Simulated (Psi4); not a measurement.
**M06-L/def2-SVPD run of CHCl2F (dichlorofluoromethane)**

Aim: the vertical singlet–triplet gap of CHCl2F (dichlorofluoromethane) at M06-L/def2-SVPD, from 2 runs. 

The results are computed with Psi4 1.11.

1 further run of the same task is left out (set aside as unsound or not needed).

**Experimental background.**

NIST CCCBDB quotes, for the gas: dipole moment 1.29 D.

The results are compared with them further down.

**1. Starting point**

CHCl2F: 5 atoms, total charge 0, spin state singlet. SMILES: `FC(Cl)Cl`. The coordinates come from a PBE0-D4/def2-TZVP relaxation.

Bond lengths: F1–C2 1.340 Å, C2–Cl3 1.759 Å, C2–Cl4 1.759 Å, C2–H5 1.088 Å. Angles: F1–C2–Cl3 109.4°, F1–C2–Cl4 109.4°, Cl3–C2–Cl4 111.6°, F1–C2–H5 109.7°, Cl3–C2–H5 108.4°, Cl4–C2–H5 108.4°.

**2. Energy and forces at M06-L/def2-SVPD**

Input file chcl2f_ase.py:

```python
import numpy as np
from ase.calculators.psi4 import Psi4
from ase import Atoms

atoms = Atoms(['F', 'C', 'Cl', 'Cl', 'H'], positions=[
    [-0.590600, 0.132500, 1.230400],
    [0.006400, 0.099400, 0.030700],
    [1.459900, -0.886800, 0.126900],
    [-1.120400, -0.525200, -1.167100],
    [0.294600, 1.106400, -0.262500],
])
calc = Psi4(atoms=atoms, method='m06-l', basis='def2-SVPD', memory='1600MB', num_threads=1, charge=0, multiplicity=1, label='calc')
calc.psi4.set_options({'puream': True, 'e_convergence': 1e-09, 'd_convergence': 1e-08, 'scf_type': 'pk', 'dft_radial_points': 99, 'dft_spherical_points': 590})
atoms.calc = calc

forces = atoms.get_forces()
print(f'energy: {atoms.get_potential_energy():.6f} eV')
print('forces / eV A^-1')
print(np.round(forces, 5))
```

Launch:

```
$ python chcl2f_ase.py
```

calc.dat:

```text
[...]
  Running in c1 symmetry.
[...]
  Nuclear repulsion =  211.954260524294256
[...]
  Multiplicity = 1
[...]
  Nalpha       = 25
  Nbeta        = 25
[...]
    Number of basis functions: 105
[...]
   @RKS iter   1: -1058.49696468505203    1.47271e-02   3.32377e-03 DIIS/ADIIS
[...]
   @RKS iter  11: -1058.54684930420308   -8.41283e-12   6.97005e-09 DIIS
[...]
    Orbital Energies [Eh]
    ---------------------
    Doubly Occupied:
       1A   -101.177443     2A   -101.177384     3A    -24.562474
       4A    -10.272775     5A     -9.443904     6A     -9.443894
       7A     -7.157770     8A     -7.157761     9A     -7.145980
      10A     -7.145978    11A     -7.145831    12A     -7.145820
      13A     -1.237703    14A     -0.882493    15A     -0.817032
      16A     -0.645717    17A     -0.540196    18A     -0.506114
      19A     -0.497489    20A     -0.388806    21A     -0.387746
      22A     -0.333792    23A     -0.313571    24A     -0.308773
      25A     -0.298686
[...]
  @RKS Final Energy: -1058.54684930420308
   => Energetics <=
    Nuclear Repulsion Energy =            211.9542605242942557
    One-Electron Energy =               -1882.7582094380697981
    Two-Electron Energy =                 684.9777953467329326
    DFT Exchange-Correlation Energy =     -72.7206957371605824
    Empirical Dispersion Energy =           0.0000000000000000
    VV10 Nonlocal Energy =                  0.0000000000000000
    Total Energy =                      -1058.5468493042030786
[...]
 Multipole Moments:
 ------------------------------------------------------------------------------------
     Multipole            Electronic (a.u.)      Nuclear  (a.u.)        Total (a.u.)
 ------------------------------------------------------------------------------------
 L = 1.  Multiply by 2.5417464519 to convert [e a0] to [Debye]
 Dipole X            :         -0.3973845            0.5410048            0.1436203
 Dipole Y            :         -0.9687542            1.4021284            0.4333742
 Dipole Z            :          0.5216115           -0.6868901           -0.1652786
 Magnitude           :                                                    0.4855482
[...]
  -Total Gradient:
     Atom            X                  Y                   Z
    ------   -----------------  -----------------  -----------------
       1        0.000298115763    -0.000482515872    -0.000727592730
       2        0.002363137416     0.002093820526    -0.004129871284
       3       -0.006020447252     0.002821038257    -0.001052976333
       4        0.004901764117     0.001285534792     0.004423348568
       5       -0.001535243227    -0.005638628159     0.001494591841
[...]
```

On the terminal:

```text
energy: -28804.526941 eV
forces / eV A^-1
[[-0.01533  0.02481  0.03741]
 [-0.12152 -0.10767  0.21237]
 [ 0.30958 -0.14506  0.05415]
 [-0.25206 -0.0661  -0.22746]
 [ 0.07895  0.28995 -0.07686]]
```

Run time: 54 s. Hardware: 1 thread of Intel Xeon Platinum 8259CL at 2.50GHz (Skylake/Cascade Lake), shared host; peak memory 0.67 GiB.

**3. The triplet: a single-point energy at UM06-L/def2-SVPD**

Input file job.json:

```json
{
 "schema_name": "qcschema_input",
 "schema_version": 1,
 "molecule": {
  "schema_name": "qcschema_molecule",
  "schema_version": 2,
  "symbols": ["F", "C", "Cl", "Cl", "H"],
  "geometry": [-1.11607225, 0.25038871, 2.32511902, 0.01209425, 0.18783878, 0.05801459, 2.75881117, -1.67580913, 0.23980625, -2.11724915, -0.99248416, -2.20549936, 0.55671332, 2.09079298, -0.49605311],
  "molecular_charge": 0,
  "molecular_multiplicity": 3,
  "fix_symmetry": "c1",
  "fix_com": true,
  "fix_orientation": true
 },
 "driver": "energy",
 "model": {
  "method": "m06-l",
  "basis": "def2-SVPD"
 },
 "keywords": {
  "reference": "uks",
  "puream": true,
  "e_convergence": 1e-09,
  "d_convergence": 1e-08,
  "scf_type": "pk",
  "dft_radial_points": 99,
  "dft_spherical_points": 590,
  "maxiter": 100
 }
}
```

Launch:

```
$ psi4 --qcschema job.json -n 1 --memory 1600MB
```

stdout:

```text
[...]
  Running in c1 symmetry.
[...]
  Nuclear repulsion =  211.954260614538413
[...]
  Multiplicity = 3
[...]
  Nalpha       = 26
  Nbeta        = 24
[...]
    Number of basis functions: 105
[...]
   @UKS iter   1: -1058.22355929857622    2.88132e-01   3.91909e-03 DIIS/ADIIS
[...]
   @UKS iter  15: -1058.30286402038587   -2.27374e-13   5.20231e-09 DIIS
[...]
   @S^2 Observed:                2.005197735E+00
[...]
    Orbital Energies [Eh]
    ---------------------
    Alpha Occupied:
       1A   -101.215248     2A   -101.215188     3A    -24.549263
       4A    -10.188815     5A     -9.476375     6A     -9.476365
       7A     -7.190952     8A     -7.190949     9A     -7.184989
      10A     -7.184984    11A     -7.177451    12A     -7.177447
      13A     -1.223993    14A     -0.901389    15A     -0.847309
      16A     -0.645598    17A     -0.526144    18A     -0.510068
      19A     -0.499469    20A     -0.397406    21A     -0.391668
      22A     -0.360661    23A     -0.348607    24A     -0.336336
      25A     -0.326557    26A     -0.061675
    Alpha Virtual:
[...]
  @UKS Final Energy: -1058.30286402038587
   => Energetics <=
    Nuclear Repulsion Energy =            211.9542606145384127
    One-Electron Energy =               -1882.0773798416698810
    Two-Electron Energy =                 684.5375411135307786
    DFT Exchange-Correlation Energy =     -72.7172859067852784
    Empirical Dispersion Energy =           0.0000000000000000
    VV10 Nonlocal Energy =                  0.0000000000000000
    Total Energy =                      -1058.3028640203858686
[...]
 Multipole Moments:
 ------------------------------------------------------------------------------------
     Multipole            Electronic (a.u.)      Nuclear  (a.u.)        Total (a.u.)
 ------------------------------------------------------------------------------------
 L = 1.  Multiply by 2.5417464519 to convert [e a0] to [Debye]
 Dipole X            :         -1.3566766            1.4911829            0.1345064
 Dipole Y            :         40.2787186          -39.8896619            0.3890567
 Dipole Z            :         12.4792398          -12.6386773           -0.1594375
 Magnitude           :                                                    0.4414492
[...]
```

The result, in JSON:

```text
{
 "driver": "energy",
 "model": {
  "method": "m06-l",
  "basis": "def2-SVPD"
 },
 "success": true,
 "return_result": -1058.3028640203859,
 "properties": {
  "calcinfo_nbasis": 105,
  "calcinfo_nmo": 105,
  "calcinfo_nalpha": 26,
  "calcinfo_nbeta": 24,
  "calcinfo_natom": 5,
  "nuclear_repulsion_energy": 211.9542606145384,
  "return_energy": -1058.3028640203859,
  "scf_one_electron_energy": -1882.0773798416699,
  "scf_two_electron_energy": 684.5375411135308,
  "scf_xc_energy": -72.71728590678528,
  "scf_dipole_moment": [0.13450635335786076, 0.38905673638213045, -0.15943745162984513],
  "scf_total_energy": -1058.3028640203859,
  "scf_iterations": 15
 }
}
```

It took 83 s on 1 thread of Intel Xeon Platinum 8259CL at 2.50GHz (Skylake/Cascade Lake), shared host; peak memory 0.67 GiB.

**4. Results**

Level: M06-L/def2-SVPD.

| quantity | value |
| --- | --- |
| singlet: total energy | -1058.54685 Eh |
| singlet: dipole moment | 1.23 D |
| singlet: HOMO energy | -8.13 eV |
| singlet: LUMO energy | -1.30 eV |
| singlet: HOMO–LUMO gap | 6.82 eV |
| singlet: largest force on an atom | 0.346 eV/Å |
| triplet: total energy | -1058.30286 Eh |
| triplet: dipole moment | 1.12 D |
| triplet: HOMO energy (highest over α and β) | -1.68 eV |
| triplet: ⟨S²⟩ | 2.005 |
| vertical energy of the triplet above the singlet | 6.639 eV |

In words: At this shape the triplet lies 6.64 eV (641 kJ/mol) above the singlet. The largest force (singlet) is 0.35 eV/Å: the shape isn't a stationary point for this species at this level. At M06-L/def2-SVPD: The measured dipole moment is 1.29 D (NIST CCCBDB); the computed value is 0.06 D (4 %) too low.
